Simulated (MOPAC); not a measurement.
Input file for MOPAC: PM3 on H4S2 (a complex), monomers drawn apart or pushed together.

```
PM3 1SCF PRECISE CHARGE=0 THREADS=1
H4S2

S     -0.53155275 1    -0.17018157 1    -0.04665556 1
H      0.13573610 1     0.98160321 1    -0.22418310 1
H      0.51172388 1    -0.91038140 1    -0.45542563 1
S      1.49813350 1    -0.52617550 1     4.65668110 1
H      0.84432137 1    -0.43445453 1     3.48205533 1
H      0.41759275 1    -1.00400111 1     5.29383269 1
```

Output:

```
*******************************************************************************
 **                                                                           **
 **                              MOPAC v23.2.5                                **
 **                                                                           **
 *******************************************************************************
 ** MOPAC's Digital Object Identifier: https://doi.org/10.5281/zenodo.6511958 **
 **                                                                           **
 ** Please cite the open-source release paper for use of this MOPAC version:  **
 ** J. E. Moussa and J. J. P. Stewart (2026)                                  **
 ** MOPAC: An open-source semiempirical molecular orbital program             **
 ** J. Open Source Softw., 11(119), 8025, https://doi.org/10.21105/joss.08025 **
 *******************************************************************************

                              PM3 CALCULATION RESULTS

 *******************************************************************************
 *  PM3        - The PM3 Hamiltonian to be used
 *
 *
 *
 *                 CHARGE ON SYSTEM = 0
 *
 *
 *
 *  PRECISE    - TIGHTER CRITERIA TO BE USED
 *  1SCF       - DO 1 SCF AND THEN STOP
 *  THREADS=1  - MULTI-THREADING NOT USED
 *  T=         - A TIME OF 172800.0 SECONDS REQUESTED
 *  DUMP=N     - RESTART FILE WRITTEN EVERY 7200.0 SECONDS REQUESTED
 *******************************************************************************
PM3 1SCF PRECISE CHARGE=0 THREADS=1
 H4S2

   ATOM   CHEMICAL          X               Y               Z
  NUMBER   SYMBOL      (ANGSTROMS)     (ANGSTROMS)     (ANGSTROMS)

     1       S         -0.53155275  *  -0.17018157  *  -0.04665556  *
     2       H          0.13573610  *   0.98160321  *  -0.22418310  *
     3       H          0.51172388  *  -0.91038140  *  -0.45542563  *
     4       S          1.49813350  *  -0.52617550  *   4.65668110  *
     5       H          0.84432137  *  -0.43445453  *   3.48205533  *
     6       H          0.41759275  *  -1.00400111  *   5.29383269  *



          CARTESIAN COORDINATES

    NO.       ATOM           X           Y           Z

     1         S         -0.5316     -0.1702     -0.0467
     2         H          0.1357      0.9816     -0.2242
     3         H          0.5117     -0.9104     -0.4554
     4         S          1.4981     -0.5262      4.6567
     5         H          0.8443     -0.4345      3.4821
     6         H          0.4176     -1.0040      5.2938

  H: (PM3): J. J. P. STEWART, J. COMP. CHEM. 10, 209 (1989).
  S: (PM3): J. J. P. STEWART, J. COMP. CHEM. 10, 209 (1989).

           Empirical Formula: H4 S2  =     6 atoms



      MOLECULAR POINT GROUP   :   C1


      RHF CALCULATION, NO. OF DOUBLY OCCUPIED LEVELS = 8


 -------------------------------------------------------------------------------
 PM3 1SCF PRECISE CHARGE=0 THREADS=1
 H4S2



     1SCF WAS SPECIFIED, SO BFGS WAS NOT USED
     SCF FIELD WAS ACHIEVED


                              PM3 CALCULATION
                                                       MOPAC v23.2.5 Linux




          FINAL HEAT OF FORMATION =         -0.97642 KCAL/MOL =      -4.08532 KJ/MOL


          COSMO AREA              =        121.04 SQUARE ANGSTROMS
          COSMO VOLUME            =         93.26 CUBIC ANGSTROMS

          IONIZATION POTENTIAL    =          9.604280 EV
          HOMO LUMO ENERGIES (EV) =         -9.604  0.345
          NO. OF FILLED LEVELS    =          8
          MOLECULAR WEIGHT        =         68.1516         POINT GROUP:  C1

          MOLECULAR DIMENSIONS (Angstroms)

            Atom       Atom       Distance
            H     6    H     2     5.87116
            S     4    H     3     2.22635
            H     3    S     1     1.27065


          SCF CALCULATIONS        =          1





   ATOM   CHEMICAL          X               Y               Z
  NUMBER   SYMBOL      (ANGSTROMS)     (ANGSTROMS)     (ANGSTROMS)

     1       S         -0.53155275  *  -0.17018157  *  -0.04665556  *
     2       H          0.13573610  *   0.98160321  *  -0.22418310  *
     3       H          0.51172388  *  -0.91038140  *  -0.45542563  *
     4       S          1.49813350  *  -0.52617550  *   4.65668110  *
     5       H          0.84432137  *  -0.43445453  *   3.48205533  *
     6       H          0.41759275  *  -1.00400111  *   5.29383269  *

                             CARTESIAN COORDINATES

   1    S       -0.531552750    -0.170181570    -0.046655560
   2    H        0.135736100     0.981603210    -0.224183100
   3    H        0.511723880    -0.910381400    -0.455425630
   4    S        1.498133500    -0.526175500     4.656681100
   5    H        0.844321370    -0.434454530     3.482055330
   6    H        0.417592750    -1.004001110     5.293832690


           Empirical Formula: H4 S2  =     6 atoms



      MOLECULAR POINT GROUP   :   C1


                  EIGENVALUES
 -27.39041 -27.13186 -15.45029 -15.24344 -12.52730 -12.33455  -9.80661  -9.60428
   0.34540   0.55871   1.05990   1.26280


              NET ATOMIC CHARGES AND DIPOLE CONTRIBUTIONS

  ATOM NO.   TYPE          CHARGE      No. of ELECS.   s-Pop       p-Pop
    1          S          -0.008424        6.0084     1.88705     4.12138
    2          H           0.004718        0.9953     0.99528
    3          H           0.004321        0.9957     0.99568
    4          S          -0.015920        6.0159     1.88728     4.12864
    5          H           0.010167        0.9898     0.98983
    6          H           0.005138        0.9949     0.99486
 DIPOLE           X         Y         Z       TOTAL
 POINT-CHG.    -0.028     0.004    -0.068     0.074
 HYBRID        -0.021     0.024    -1.091     1.092
 SUM           -0.049     0.029    -1.159     1.161


          ATOMIC ORBITAL ELECTRON POPULATIONS

     Atom    s        px        py        pz
    1  S   1.88705   1.19988   1.02702   1.89448
    2  H   0.99528
    3  H   0.99568
    4  S   1.88728   1.16849   1.87701   1.08314
    5  H   0.98983
    6  H   0.99486

 **********************
 *                    *
 * JOB ENDED NORMALLY *
 *                    *
 **********************




 == MOPAC DONE ==
```

The run finished.

Cost: roughly 0.03 core-seconds.
